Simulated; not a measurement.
# N₂ (triplet): the correlation ladder at distance N1–N2 = 2.853 Å, 6-31G, part 3 of 3

Gaussian basis; 6-31G, core rule «outside noble gas», up to 2 orbitals frozen. Earlier steps stand in the parts before.

## Step 12: CASSCF and MRCISD+Q, 10 electrons in 8 orbitals

Contents of in.yaml:

```yaml
crystal:
  periodic: [false, false, false]
  atoms:
    - {symbol: N, position_ang: [0.000000, 0.000000, 0.000000]}
    - {symbol: N, position_ang: [0.000000, 0.000000, 2.853000]}
basis:
  gaussian: {orbitals: 6-31G}
magnetization: {spin_polarized: false, initial_magnetization: 2}
correlation: {method: fic_mrcisd_q, electrons: outside_noble_gas, active_space: {window: {electrons: 10, orbitals: 8}, shells: [{species: "N", l: s, shell: 2}, {species: "N", l: p, shell: 2}]}}
```

On the command line:

```
$ dft run in.yaml --threads 1 --pin off --events-out ev --progress --plain --max-ram 2393MiB
```

What it wrote, shortened:

```text
Functional definition: HF
  name "HF"
  cite "Fock, Z. Phys. 61, 126 (1930) doi:10.1007/BF01340294"
  parent pbe
[...]
398 factors; integrals over basis functions are off by at most 2.1e-8 eV
[...]
mean field -2952.13495084 eV, -108.4889584146 hartree, gradient 2.1e-6 eV, S^2 2.000000; 34 other end points of the search recorded, 0 dependent functions left out
[...]
contracted CI cycle   4: correlation -1.97149817 eV, -0.0724512214 hartree, residual 3.39e-2 eV
contracted CI cycle   5: correlation -1.97151573 eV, -0.0724518666 hartree, residual 6.62e-3 eV
contracted CI cycle   6: correlation -1.97151637 eV, -0.0724518901 hartree, residual 1.41e-3 eV
state -2959.62241967 eV, -108.7641178186 hartree; corrected -2961.65471081 eV, -108.8388031408 hartree
Total energy: -2961.65471081 eV, -108.8388031408 hartree
Checks for a lower state left out: starts, orbital_swaps
```

It took 3 s on 1 thread of Arm Neoverse V1, shared host.

From the report: 396 determinants; active occupations 2.00, 2.00, 1.13, 1.03, 1.03, 0.97, 0.97, 0.87.

## Step 13: CASSCF and NEVPT2, 10 electrons in 8 orbitals

Contents of in.yaml:

```yaml
crystal:
  periodic: [false, false, false]
  atoms:
    - {symbol: N, position_ang: [0.000000, 0.000000, 0.000000]}
    - {symbol: N, position_ang: [0.000000, 0.000000, 2.853000]}
basis:
  gaussian: {orbitals: 6-31G}
magnetization: {spin_polarized: false, initial_magnetization: 2}
correlation: {method: sc_nevpt2, electrons: outside_noble_gas, active_space: {window: {electrons: 10, orbitals: 8}, shells: [{species: "N", l: s, shell: 2}, {species: "N", l: p, shell: 2}]}}
```

Launched as before.

What it wrote, shortened:

```text
Functional definition: HF
  name "HF"
  cite "Fock, Z. Phys. 61, 126 (1930) doi:10.1007/BF01340294"
  parent pbe
[...]
398 factors; integrals over basis functions are off by at most 2.1e-8 eV
[...]
mean field -2952.13495084 eV, -108.4889584146 hartree, gradient 2.1e-6 eV, S^2 2.000000; 34 other end points of the search recorded, 0 dependent functions left out
reference -2952.13495084 eV, -108.4889584146 hartree; 8, 6 occupied and 10, 12 virtual orbitals, 398 factors
state -2959.62241967 eV, -108.7641178186 hartree
state -2959.62241967 eV, -108.7641178186 hartree; corrected -2960.98756314 eV, -108.8142859158 hartree
Total energy: -2960.98756314 eV, -108.8142859158 hartree
Checks for a lower state left out: starts, orbital_swaps
```

It took 2.3 s on 1 thread of Arm Neoverse V1, shared host.

From the report: 396 determinants; active occupations 2.00, 2.00, 1.13, 1.03, 1.03, 0.97, 0.97, 0.87.

## Step 14: Full CI

Contents of in.yaml:

```yaml
crystal:
  periodic: [false, false, false]
  atoms:
    - {symbol: N, position_ang: [0.000000, 0.000000, 0.000000]}
    - {symbol: N, position_ang: [0.000000, 0.000000, 2.853000]}
basis:
  gaussian: {orbitals: 6-31G}
magnetization: {spin_polarized: false, initial_magnetization: 2}
correlation: {method: fci, electrons: outside_noble_gas}
```

Launched as before.

What it wrote, shortened:

```text
Functional definition: HF
  name "HF"
  cite "Fock, Z. Phys. 61, 126 (1930) doi:10.1007/BF01340294"
  parent pbe
[...]
398 factors; integrals over basis functions are off by at most 2.1e-8 eV
[...]
mean field -2952.13495084 eV, -108.4889584146 hartree, gradient 2.1e-6 eV, S^2 2.000000; 34 other end points of the search recorded, 0 dependent functions left out
[...]
unrestricted determinant -2957.77706606 eV, -108.6963023245 hartree, S^2 3.9900
2 core orbitals not correlated: weight in the atoms' cores, before any rotation towards them, 1.000 or more for the frozen orbitals, at most 0.000 for the correlated occupied ones
reference -2951.89994757 eV, -108.4803222036 hartree; 6, 4 occupied and 10, 12 virtual orbitals, 398 factors
state -2961.65467614 eV, -108.8388018664 hartree
Total energy: -2961.65467614 eV, -108.8388018664 hartree
```

It took 62 s on 1 thread of Arm Neoverse V1, shared host; peak memory 0.32 GiB.

From the report: 2,388,528 determinants, symmetry B1u.

## Step 15: How many determinants matter

Natural occupations of the FCI state about the gap (report; correlated orbitals 1 to 10): 1.986, 1.984, 1.150, 1.027, 1.027, 0.964, 0.964, 0.842, 0.013, 0.010. The count of effectively unpaired electrons, Σ n²(2 − n)², is 5.90; a single determinant of this spin has 2.

## Step 16: Misses and costs

The yardstick is full CI for this spin, exact in this basis with these frozen cores. Rows without a time are mean-field rows or come out of runs for another level: lower rungs of the coupled-cluster runs, CASSCF and MRCISD of the multireference runs, or the Hartree-Fock search. The times of RCCSD(T), UCCSD(T) include forces.

Differences are taken before rounding.

```tsv
method	energy from the lowest ROHF (meV)	from FCI (meV)	time
UHF	-5642.1	+3877.7	
RMP2	-3717.3	+5802.5	
UMP2	-7237.9	+2281.9	
CISD	-7424.6	+2095.2	1.3 s
RCCSD	-6398.0	+3121.8	
UCCSD	-9152.9	+367.0	
RCCSD(T)	-6620.2	+2899.6	6 s
UCCSD(T)	-9650.4	-130.6	6 s
BCCD(T)	-6610.9	+2908.9	6.5 s
RCCSDT	-6703.3	+2816.5	
UCCSDT	-9507.2	+12.7	
CISDTQ	-9473.9	+45.9	7.5 s
RCCSDT(Q)	-6757.1	+2762.7	18 s
UCCSDT(Q)	-9493.6	+26.2	25 s
CASSCF valence	-7487.5	+2032.3	
NEVPT2 valence	-8852.7	+667.1	2.3 s
MRCISD valence	-9459.1	+60.7	
MRCISD+Q valence	-9519.8	0.0	3 s
FCI	-9519.8	0	62 s
```

Among the levels timed on like hardware and quicker than the yardstick, those that no quicker one beats, quickest first: CISD (1.3 s, +2095.2 meV); NEVPT2 valence (2.3 s, +667.1 meV); MRCISD+Q valence (3 s, 0.0 meV).

Left out of the table: CASSCF pair, NEVPT2 pair, MRCISD pair, MRCISD+Q pair (the active space lost an orbital or holds another state than full CI finds).

Left out of the table: ROHF (another determinant or state than the rows shown).

The program flags RCCSD(T), UCCSD(T), BCCD(T), RCCSDT(Q), UCCSDT(Q) as in doubt (see the logs), so those rows may rest on another solution.

## Step 17: Summary of results

This closing draws on all 3 parts.

```
                         quantity                                value
          FCI from the ROHF energy                           -9.5198 eV
                    RMP2 from FCI                          +5802.5 meV
                    UMP2 from FCI                          +2281.9 meV
                   RCCSD from FCI                          +3121.8 meV
                RCCSD(T) from FCI                          +2899.6 meV
                UCCSD(T) from FCI                           -130.6 meV
               RCCSDT(Q) from FCI                          +2762.7 meV
               UCCSDT(Q) from FCI                            +26.2 meV
          NEVPT2 valence from FCI                           +667.1 meV
        MRCISD+Q valence from FCI                              0.0 meV
levels within 1 kcal/mol (43 meV)  UCCSDT, UCCSDT(Q), MRCISD+Q valence
                    T1 diagnostic                                0.243
   effectively unpaired electrons                                 5.90
```

What this shows: RCCSD(T) misses by +2899.6 meV, 30.5 % of the correlation energy. CCSD(T) misses by +2899.6 meV on the restricted determinant and by -130.6 meV on the unrestricted one; the two need not hold the same state or core. UCCSD(T) falls below full CI: unrestricted runs freeze a spin-polarised core, another one than full CI's, and coupled cluster isn't variational. With 5.9 effectively unpaired electrons against 2 the state is strongly multireference. Of the multireference levels listed MRCISD+Q valence comes nearest in total energy (0.0 meV), which doesn't show that its space is the better one. Coupled cluster took another determinant than the lowest Hartree-Fock one. These misses are within one basis, not against nature; the frozen cores of restricted and unrestricted runs differ, which can shift their rows.

Levels on UHF freeze UHF's core orbitals, full CI those of ROHF, so the U rows can settle a little off it for that reason alone.

The restricted and unrestricted ladders end 2.74 eV apart at CCSDT(Q), which points to two states or an unsound top rung; rows of one don't measure the error of the other.

With open shells the CI space here admits some higher excitations, so it is larger than plain CISD.

Huber and Herzberg's tables give the ground state of this molecule as 1Σg+; the runs here treat another spin state.

For cost: MRCISD+Q valence gets within 0.0 meV in 3 s, where FCI took 62 s; the quickest level in the cost chart, CISD, takes 1.3 s and misses by 2095.2 meV.
